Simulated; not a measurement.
BAs (zinc blende): measured values beside static-lattice DFT from the program (plane waves, PAW), each functional on its own relaxed cell.

Basis and source of the measured values:
- a, V: room temperature; as given in M J Lucero, T M Henderson, G E Scuseria, Journal of Physics Condensed Matter (2012), arXiv:1111.4515
- B₀: temperature not stated; as given in PMC11618452 (zinc blende boron arsenide), quoting Tian et al.
- gap: indirect, absorption edge; room temperature; sources disagree; as given in Joon Sang Kang, Man Li, Huan Wu et al., Applied Physics Letters (2019), arXiv:1911.11281

```json
[
 {"quantity": "a (Å)", "measured": "…", "HSE06": "4.772", "PBE": "4.809", "r²SCAN": "4.784"},
 {"quantity": "V (Å³/atom)", "measured": "…", "HSE06": "13.58", "PBE": "13.90", "r²SCAN": "13.69"},
 {"quantity": "B₀ (GPa)", "measured": "…", "HSE06": "146", "PBE": "131", "r²SCAN": "141"},
 {"quantity": "gap (eV)", "measured": "…", "HSE06": "1.82", "PBE": "1.20", "r²SCAN": "1.37"}
]
```

Task: Fill in the missing entries.

Result: 
- a (Å), measured: 4.777
- V (Å³/atom), measured: 13.63
- B₀ (GPa), measured: 142
- gap (eV), measured: 1.82

Where the basis is not the static lattice, differences also hold thermal and zero-point effects, which the calculations leave out.

All cells were relaxed under the symmetry of their starts (and spin orders); stability against distortions was not tested throughout. Scalar-relativistic: spin–orbit coupling is off unless named, which matters more the heavier the elements.

Potentials: the later of the program's two PAW sets.

The program is a plane-wave DFT code.
